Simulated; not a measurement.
# BHO+ (doublet): correlated methods under varied settings

Aim: run BHO+ (doublet) at one geometry under a spread of methods and options, and see what each costs and gives.

Method: the settings change from run to run; program: unnamed code, Gaussian basis.

5 further runs of the same task are left out: 5 set aside as unsound or not needed.

### 1 What is computed

The geometry is a PBE0/def2-TZVP stationary point (not a proven minimum) of the parent state, kept for this charge and spin.

3 atoms, charge 1, spin multiplicity 2.

Atoms are counted from 1 here; the program's logs count them from 0.

Bond lengths: B1–O2 1.272 Å, O2–H3 0.952 Å. Angles: B1–O2–H3 180.0°.

Coordinates:

```xyz
3
BHO
B     0.0000    0.0000    1.1655
O     0.0000    0.0000   -0.1066
H     0.0000    0.0000   -1.0588
```

### 2 MP2 on UHF/6-31G*

Contents of in.yaml:

```yaml
crystal:
  periodic: [false, false, false]
  atoms:
    - {symbol: B, position_ang: [0.000000, 0.000000, 1.165459]}
    - {symbol: O, position_ang: [0.000000, 0.000000, -0.106612]}
    - {symbol: H, position_ang: [0.000000, 0.000000, -1.058847]}
basis:
  gaussian: {orbitals: "6-31G*"}
total_charge: 1
magnetization: {spin_polarized: true, initial_magnetization: 1}
correlation: {method: mp2, electrons: all}
```

Run with:

```bash
> dft run in.yaml --threads 1 --pin off --events-out ev --progress --plain --max-ram 2393MiB
```

The program printed:

```text
Functional definition: HF
  name "HF"
  cite "Fock, Z. Phys. 61, 126 (1930) doi:10.1007/BF01340294"
  parent pbe
  exchange = exact_x
  correlation = 0
300 factors; integrals over basis functions are off by at most 5.2e-4 eV
mean field evaluation 1: about -2707.0760 eV, gradient 4.6e1 eV
mean field evaluation 2: about -2707.0774 eV, gradient 4.6e1 eV
mean field evaluation 4: about -2715.1151 eV, gradient 2.9e0 eV
mean field evaluation 8: about -2715.2247 eV, gradient 2.4e-1 eV
mean field evaluation 16: about -2710.1670 eV, gradient 1.1e-5 eV
mean field -2715.22641003 eV, -99.7827301220 hartree, gradient 7.3e-6 eV, S^2 0.760978; 3 other end points of the search recorded, 0 dependent functions left out
reference -2715.22641003 eV, -99.7827301220 hartree; 7, 6 occupied and 25, 26 virtual orbitals, 300 factors
second order -6.13152094 eV of doubles, -0.00000000 eV of singles
Total energy: -2721.35793097 eV, -100.0080593605 hartree
```

Run time: 0.21 s. Hardware: 1 thread of AMD EPYC 7B13, shared host.

From the report: ⟨S²⟩ of the determinant 0.761 (pure doublet: 0.75).

### 3 MRCISD+Q(relaxed)(1,4)/6-31G

Contents of in.yaml:

```yaml
crystal:
  periodic: [false, false, false]
  atoms:
    - {symbol: B, position_ang: [0.000000, 0.000000, 1.165459]}
    - {symbol: O, position_ang: [0.000000, 0.000000, -0.106612]}
    - {symbol: H, position_ang: [0.000000, 0.000000, -1.058847]}
basis:
  gaussian: {orbitals: 6-31G}
total_charge: 1
magnetization: {spin_polarized: false, initial_magnetization: 1}
correlation: {method: fic_mrcisd_q_relaxed, electrons: valence, active_space: {window: {electrons: 1, orbitals: 4}}}
```

Launched as before.

The program printed:

```text
Functional definition: HF
  name "HF"
  cite "Fock, Z. Phys. 61, 126 (1930) doi:10.1007/BF01340294"
  parent pbe
  exchange = exact_x
  correlation = 0
233 factors; integrals over basis functions are off by at most 2.6e-4 eV
mean field evaluation 1: about -2706.1005 eV, gradient 6.2e1 eV
mean field evaluation 2: about -2706.1071 eV, gradient 6.2e1 eV
mean field evaluation 4: about -2714.2395 eV, gradient 2.2e0 eV
mean field evaluation 8: about -2714.2807 eV, gradient 6.7e-2 eV
mean field evaluation 16: about -2709.1422 eV, gradient 4.0e-6 eV
mean field -2714.28069351 eV, -99.7479756809 hartree, gradient 8.6e-6 eV, S^2 0.750000; 3 other end points of the search recorded, 0 dependent functions left out
reference -2714.28069351 eV, -99.7479756809 hartree; 7, 6 occupied and 13, 14 virtual orbitals, 233 factors
state -2714.28069351 eV, -99.7479756809 hartree
contracted CI cycle   1: correlation 0.00000000 eV, 0.0000000000 hartree, residual 1.94e1 eV
contracted CI cycle   2: correlation -3.87202942 eV, -0.1422944567 hartree, residual 3.15e0 eV
contracted CI cycle   3: correlation -4.08651781 eV, -0.1501767595 hartree, residual 1.33e0 eV
contracted CI cycle   4: correlation -4.11430920 eV, -0.1511980742 hartree, residual 3.69e-1 eV
contracted CI cycle   5: correlation -4.11684932 eV, -0.1512914219 hartree, residual 9.13e-2 eV
contracted CI cycle   6: correlation -4.11698451 eV, -0.1512963900 hartree, residual 2.16e-2 eV
contracted CI cycle   7: correlation -4.11699261 eV, -0.1512966878 hartree, residual 5.11e-3 eV
contracted CI cycle   8: correlation -4.11699316 eV, -0.1512967079 hartree, residual 1.79e-3 eV
contracted CI cycle   9: correlation -4.11699322 eV, -0.1512967101 hartree, residual 4.95e-4 eV
state -2714.28069351 eV, -99.7479756809 hartree; corrected -2718.66872820 eV, -99.9092329814 hartree
WARN: 3 active orbitals are nearly empty or full. The corrections depend on them more than the energy does, and are more stable in an active space without them
Total energy: -2718.66872820 eV, -99.9092329814 hartree
```

It took 0.69 s on 1 thread of AMD EPYC 7B13, shared host.

From the report: 2 determinants; active occupations 1.00, 0.00, 0.00, 0.00. The report marks this result as in doubt.

### 4 BCCD(T) on ROHF/6-31G

in.yaml, as its differences from that of step 3:

```diff
@@ -10,2 +10,2 @@
 magnetization: {spin_polarized: false, initial_magnetization: 1}
-correlation: {method: fic_mrcisd_q_relaxed, electrons: valence, active_space: {window: {electrons: 1, orbitals: 4}}}
+correlation: {method: bccd_t, electrons: all}
```

Launched as before.

The program printed:

```text
Functional definition: HF
  name "HF"
  cite "Fock, Z. Phys. 61, 126 (1930) doi:10.1007/BF01340294"
  parent pbe
  exchange = exact_x
  correlation = 0
233 factors; integrals over basis functions are off by at most 2.6e-4 eV
mean field evaluation 1: about -2706.1005 eV, gradient 6.2e1 eV
mean field evaluation 2: about -2706.1071 eV, gradient 6.2e1 eV
mean field evaluation 4: about -2714.2395 eV, gradient 2.2e0 eV
mean field evaluation 8: about -2714.2807 eV, gradient 6.7e-2 eV
mean field evaluation 16: about -2714.2758 eV, gradient 3.9e-1 eV
mean field evaluation 32: about -2709.1422 eV, gradient 4.0e-6 eV
mean field -2714.28069351 eV, -99.7479756809 hartree, gradient 8.6e-6 eV, S^2 0.750000; 3 other end points of the search recorded, 0 dependent functions left out
mean field evaluation 64: about -2714.3295 eV, gradient 4.9e-3 eV
reference -2714.28069351 eV, -99.7479756809 hartree; 7, 6 occupied and 13, 14 virtual orbitals, 233 factors
second order -4.22159095 eV of doubles, -0.01673474 eV of singles
cycle   1  -4.08901413 eV  change    1.5e-1 eV  update   9.1e-2
cycle   2  -4.29178471 eV  change   -2.0e-1 eV  update   3.4e-2
cycle   3  -4.35201143 eV  change   -6.0e-2 eV  update   2.1e-2
cycle   4  -4.34696942 eV  change    5.0e-3 eV  update   5.7e-3
cycle   5  -4.34486364 eV  change    2.1e-3 eV  update   2.5e-3
cycle   6  -4.34592574 eV  change   -1.1e-3 eV  update   7.5e-4
cycle   7  -4.34581605 eV  change    1.1e-4 eV  update   2.3e-4
cycle   8  -4.34588175 eV  change   -6.6e-5 eV  update   7.6e-5
cycle   9  -4.34598156 eV  change   -1.0e-4 eV  update   3.7e-5
cycle  10  -4.34597560 eV  change    6.0e-6 eV  update   1.7e-5
cycle  11  -4.34598485 eV  change   -9.2e-6 eV  update   5.6e-6
perturbative correction -0.18507255 eV, -0.0068012906 hartree
Total energy: -2718.81175090 eV, -99.9144889689 hartree
```

It took 0.57 s on 1 thread of AMD EPYC 7B13, shared host.

From the report: correlation -4.5311 eV; largest double amplitude 0.05.

### 5 MRCISD+Q(3,2)/6-31G

in.yaml, as its differences from that of step 4:

```diff
@@ -10,2 +10,3 @@
 magnetization: {spin_polarized: false, initial_magnetization: 1}
-correlation: {method: bccd_t, electrons: all}
+hamiltonian: {pseudopotentials: {relativity: scalar}}
+correlation: {method: fic_mrcisd_q, electrons: outside_noble_gas, active_space: {window: {electrons: 3, orbitals: 2}}}
```

Same command.

The program printed:

```text
Functional definition: HF
  name "HF"
  cite "Fock, Z. Phys. 61, 126 (1930) doi:10.1007/BF01340294"
  parent pbe
  exchange = exact_x
  correlation = 0
233 factors; integrals over basis functions are off by at most 2.6e-4 eV
mean field evaluation 1: about -2707.5915 eV, gradient 6.2e1 eV
mean field evaluation 2: about -2707.5981 eV, gradient 6.2e1 eV
mean field evaluation 4: about -2715.7376 eV, gradient 2.2e0 eV
mean field evaluation 8: about -2715.7790 eV, gradient 6.7e-2 eV
mean field evaluation 16: about -2710.6567 eV, gradient 4.0e-6 eV
mean field -2715.77903344 eV, -99.8030386577 hartree, gradient 8.7e-6 eV, S^2 0.750000; 3 other end points of the search recorded, 0 dependent functions left out
reference -2715.77903344 eV, -99.8030386577 hartree; 7, 6 occupied and 13, 14 virtual orbitals, 233 factors
state -2715.77903344 eV, -99.8030386577 hartree
contracted CI cycle   1: correlation 0.00000000 eV, 0.0000000000 hartree, residual 1.94e1 eV
contracted CI cycle   2: correlation -3.84296336 eV, -0.1412262988 hartree, residual 3.36e0 eV
contracted CI cycle   3: correlation -4.07827811 eV, -0.1498739562 hartree, residual 1.49e0 eV
contracted CI cycle   4: correlation -4.11436424 eV, -0.1512000969 hartree, residual 4.24e-1 eV
contracted CI cycle   5: correlation -4.11761941 eV, -0.1513197224 hartree, residual 1.20e-1 eV
contracted CI cycle   6: correlation -4.11785137 eV, -0.1513282469 hartree, residual 4.00e-2 eV
contracted CI cycle   7: correlation -4.11787976 eV, -0.1513292899 hartree, residual 1.41e-2 eV
contracted CI cycle   8: correlation -4.11788398 eV, -0.1513294450 hartree, residual 4.97e-3 eV
contracted CI cycle   9: correlation -4.11788450 eV, -0.1513294641 hartree, residual 1.35e-3 eV
contracted CI cycle  10: correlation -4.11788453 eV, -0.1513294653 hartree, residual 3.89e-4 eV
state -2715.77903344 eV, -99.8030386577 hartree; corrected -2720.16850412 eV, -99.9643487300 hartree
WARN: 1 active orbitals are nearly empty or full. The corrections depend on them more than the energy does, and are more stable in an active space without them
Total energy: -2720.16850412 eV, -99.9643487300 hartree
Relativity: scalar
```

Wall time 0.45 s (1 thread of AMD EPYC 7B13, shared host).

From the report: 1 determinant; active occupations 2.00, 1.00. The report marks this result as in doubt.

### 6 NEVPT2(9,6)/6-31G

Contents of in.yaml:

```yaml
crystal:
  periodic: [false, false, false]
  atoms:
    - {symbol: B, position_ang: [0.000000, 0.000000, 1.165459]}
    - {symbol: O, position_ang: [0.000000, 0.000000, -0.106612]}
    - {symbol: H, position_ang: [0.000000, 0.000000, -1.058847]}
basis:
  gaussian: {orbitals: 6-31G}
total_charge: 1
magnetization: {spin_polarized: false, initial_magnetization: 1}
correlation: {method: sc_nevpt2, electrons: outside_noble_gas, active_space: {window: {electrons: 9, orbitals: 6}}}
accuracy: high
scf: {lower_state_search: light}
output: {forces: true}
```

Launched as before.

The program printed:

```text
Functional definition: HF
  name "HF"
  cite "Fock, Z. Phys. 61, 126 (1930) doi:10.1007/BF01340294"
  parent pbe
  exchange = exact_x
  correlation = 0
407 factors; integrals over basis functions are off by at most 3.7e-9 eV
mean field evaluation 1: about -2706.1005 eV, gradient 6.2e1 eV
mean field evaluation 2: about -2706.1072 eV, gradient 6.2e1 eV
mean field evaluation 4: about -2714.2396 eV, gradient 2.2e0 eV
mean field evaluation 8: about -2714.2807 eV, gradient 6.7e-2 eV
mean field evaluation 16: about -2709.1414 eV, gradient 8.1e-3 eV
mean field -2714.28074136 eV, -99.7479774392 hartree, gradient 6.9e-8 eV, S^2 0.750000; 3 other end points of the search recorded, 0 dependent functions left out
reference -2714.28074136 eV, -99.7479774392 hartree; 7, 6 occupied and 13, 14 virtual orbitals, 407 factors
state -2714.77601269 eV, -99.7661783251 hartree
state -2714.77601269 eV, -99.7661783251 hartree; corrected -2718.13540942 eV, -99.8896338780 hartree
the calculation of the forces begins
Total energy: -2718.13540942 eV, -99.8896338780 hartree
Atom 0 at     0.000000     0.000000     1.165459 Å, force    -0.000000    -0.000000    -2.348135 eV/Å
Atom 1 at     0.000000     0.000000    -0.106612 Å, force     0.000000     0.000000     3.509288 eV/Å
Atom 2 at     0.000000     0.000000    -1.058847 Å, force    -0.000000    -0.000000    -1.161154 eV/Å
Dipole moment:    -0.000000    -0.000000     0.116077 e Å
```

It took 0.45 s on 1 thread of AMD EPYC 7B13, shared host.

From the report: 27 determinants; active occupations 2.00, 2.00, 2.00, 1.98, 1.00, 0.02.

(Part 1 of 2 ends here.)
